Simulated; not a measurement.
ZrS3 (P2₁/m, No. 11; cell taken from a computed entry) was calculated with PBEsol (PAW).

Settings: plane-wave cutoff 520 eV, 8×10×4 k mesh (along the axes of the cell as run), Fermi–Dirac smearing 0.01 eV, scalar-relativistic PAW data made under PBE.

Cell (relaxed with PBEsol):

Space group P2₁/m (No. 11); a = 5.080 Å, b = 3.601 Å, c = 9.090 Å, α = 90.00°, β = 97.09°, γ = 90.00°

```tsv
atom	site	symmetry	x	y	z
Zr	2e	m	0.7163	0.2500	0.3475
S	2e	m	0.1174	0.2500	0.8248
S	2e	m	0.2379	0.2500	0.4454
S	2e	m	0.4733	0.7500	0.1754
```

Task: Predict the band gap, smallest direct gap on the k points sampled and direct gap at Γ.

Result: 
* **band gap**: 0.92 eV
* **smallest direct gap on the k points sampled**: 1.07 eV
* **direct gap at Γ**: 1.13 eV

Measured, for comparison: band gap 1.91 eV (temperature not stated, the source names no phase, no zero-point or thermal correction, measured, cited, our sources range from 1.91 to 2.00; as tabulated in Island et al. (2017), arXiv:1702.01865).

Note: this cell isn't known to be the ambient phase, and symmetry holds it in the calculation; the cell has widely spaced layers and the level no dispersion term, so their spacing and the moduli can rest on weak binding.

Spin–orbit coupling is not included.

Computed values are for the static lattice.

The result took about 90 core-seconds (a rough figure).
